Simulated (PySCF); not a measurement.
# N2H (SMILES [N]=N): UPBE0/STO-3G

Aim: the energy change on altering one bond length of N2H at UPBE0/STO-3G, from 2 runs. The job is set up through a Python script.

Program for the calculation: PySCF 2.14.0.

10 further runs of the same task are left out: 10 set aside as unsound or not needed.

### 1 Starting point

The species is N2H (3 atoms), meant as a doublet with charge 0. SMILES: `[N]=N`. Geometry: relaxed at GFN2-xTB.

Bond lengths: N1–N2 1.164 Å, N2–H3 1.037 Å. Angles: N1–N2–H3 124.8°.

### 2 A single-point energy at UPBE0/STO-3G

Contents of input.py:

```python
from pyscf import gto, dft

mol = gto.Mole()
mol.atom = [
    ('N', (0.715210, -0.640440, 0.325220)),
    ('N', (-0.243160, -0.185380, -0.152740)),
    ('H', (-0.472040, 0.825820, -0.172480)),
]
mol.verbose = 4
mol.basis = 'sto-3g'
mol.max_memory = 1860
mol.spin = 1
mol.build()

ks = dft.UKS(mol)
ks.xc = 'pbe0'
ks.grids.level = 5
ks.conv_tol = 1e-10
ks.kernel()
if not ks.converged:
    ks = ks.newton().run(ks.mo_coeff, ks.mo_occ)

energy = ks.e_tot
print('Final energy', energy)
```

Command:

```
$ OMP_NUM_THREADS=1 python input.py
```

Standard output:

```text
PySCF version 2.14.0

[INPUT] num. atoms = 3
[INPUT] num. electrons = 15
[INPUT] charge = 0
[INPUT] spin (= nelec alpha-beta = 2S) = 1
[INPUT] symmetry False subgroup None
[INPUT] Mole.unit = angstrom
[INPUT] Symbol           X                Y                Z      unit          X                Y                Z       unit  Magmom
[INPUT]  1 N      0.715210000000  -0.640440000000   0.325220000000 AA    1.351551021550  -1.210256199216   0.614576730231 Bohr   0.0
[INPUT]  2 N     -0.243160000000  -0.185380000000  -0.152740000000 AA   -0.459505804449  -0.350317428972  -0.288636768266 Bohr   0.0
[INPUT]  3 H     -0.472040000000   0.825820000000  -0.172480000000 AA   -0.892026319840   1.560573628188  -0.325939961965 Bohr   0.0

nuclear repulsion = 27.7543700857254
number of shells = 7
number of NR pGTOs = 33
number of NR cGTOs = 11
basis = sto-3g
ecp = {}

******** <class 'pyscf.dft.uks.UKS'> ********
method = UKS
initial guess = minao
damping factor = 0
level_shift factor = 0
DIIS = <class 'pyscf.scf.diis.CDIIS'>
diis_start_cycle = 1
diis_space = 8
diis_damp = 0
SCF conv_tol = 1e-10
SCF conv_tol_grad = None
SCF max_cycles = 50
direct_scf = True
direct_scf_tol = 1e-13
number electrons alpha = 8  beta = 7
XC library pyscf.dft.libxc version 7.0.0
    S. Lehtola, C. Steigemann, M. J.T. Oliveira, and M. A.L. Marques.,  SoftwareX 7, 1–5 (2018)
XC functionals = pbe0
radial grids:
    Treutler-Ahlrichs [JCP 102, 346 (1995); DOI:10.1063/1.469408] (M4) radial grids

becke partition: Becke, JCP 88, 2547 (1988); DOI:10.1063/1.454033
pruning grids: <function nwchem_prune>
grids dens level: 5
symmetrized grids: False
atomic radii adjust function: <function treutler_atomic_radii_adjust>
small_rho_cutoff = 0
Set gradient conv threshold to 1e-05
tot grids = 107768
init E= -108.732834792094
[... the frontier-level lines of each cycle are left out ...]


cycle= 1 E= -108.430350270001  delta_E= 0.302  |g|= 0.129  |ddm|= 1.88
cycle= 2 E= -108.418325585907  delta_E= 0.012  |g|= 0.21  |ddm|=  0.4
cycle= 3 E= -108.442627848842  delta_E= -0.0243  |g|= 0.0245  |ddm|= 0.236
cycle= 4 E= -108.442993901958  delta_E= -0.000366  |g|= 0.00328  |ddm|= 0.0317
cycle= 5 E= -108.443014609227  delta_E= -2.07e-05  |g|= 0.00142  |ddm|= 0.00858
cycle= 6 E= -108.443021633855  delta_E= -7.02e-06  |g|= 0.000578  |ddm|= 0.00582
cycle= 7 E= -108.443023537435  delta_E= -1.9e-06  |g|= 0.000111  |ddm|= 0.00444
cycle= 8 E= -108.443023585024  delta_E= -4.76e-08  |g|= 1.38e-05  |ddm|= 0.000707
cycle= 9 E= -108.443023585494  delta_E= -4.69e-10  |g|= 1.81e-06  |ddm|= 6.38e-05
cycle= 10 E= -108.4430235855  delta_E= -6.31e-12  |g|= 3.27e-07  |ddm|= 6.94e-06
Extra cycle  E= -108.4430235855  delta_E= 1.14e-13  |g|= 5.2e-07  |ddm|= 9.69e-07
converged SCF energy = -108.4430235855  <S^2> = 0.7528575  2S+1 = 2.0028555
Final energy -108.44302358549992
```

Run time: 2.2 s. Hardware: 1 thread of Arm Neoverse V1, shared host; peak memory 0.16 GiB.

### 3 The distorted shape at the same level

Contents of input.py:

```python
from pyscf import gto, dft

mol = gto.M(
    atom=[
    ('N', (0.898305, -1.449360, 0.341011)),
    ('N', (-0.060065, -0.994300, -0.136949)),
    ('H', (-0.472040, 0.825820, -0.172480)),
],
    verbose=3,
    basis='sto-3g',
    max_memory=1860,
    charge=0,
    spin=1,
)

mf = dft.UKS(mol)
mf.xc = 'pbe0'
mf.conv_tol = 1e-10
mf.grids.level = 5
mf.kernel()
if not mf.converged:
    mf = mf.newton().run(mf.mo_coeff, mf.mo_occ)

e_tot = mf.e_tot
print('E(%s) = %.9f' % ('PBE0', e_tot))
```

Command:

```
$ OMP_NUM_THREADS=1 python input.py
```

Standard output:

```text
converged SCF energy = -108.417670755116  <S^2> = 0.7569884  2S+1 = 2.0069762
E(PBE0) = -108.417670755
```

Run time: 2.2 s. Hardware: 1 thread of Arm Neoverse V1, shared host; peak memory 0.16 GiB.

### 4 What came out

Level: UPBE0/STO-3G.

```
                                                         quantity          value
                                        first shape: total energy  -108.44302 Eh
                                       first shape: dipole moment         1.94 D
                  first shape: HOMO energy (highest over α and β)       -3.54 eV
                   first shape: LUMO energy (lowest over α and β)        1.63 eV
                                                first shape: ⟨S²⟩          0.753
                                    distorted shape: total energy  -108.41767 Eh
                                   distorted shape: dipole moment         0.27 D
              distorted shape: HOMO energy (highest over α and β)       -5.90 eV
               distorted shape: LUMO energy (lowest over α and β)        0.83 eV
                                            distorted shape: ⟨S²⟩          0.757
energy change with the N2–H3 bond stretched from 1.037 to 1.867 Å       0.690 eV
```

What this shows: With the N2–H3 bond stretched from 1.037 to 1.867 Å the energy rises by 0.69 eV (66.6 kJ/mol). The first shape isn't relaxed at this level, so the change isn't measured from a minimum. The minimal basis adds a large error of its own.
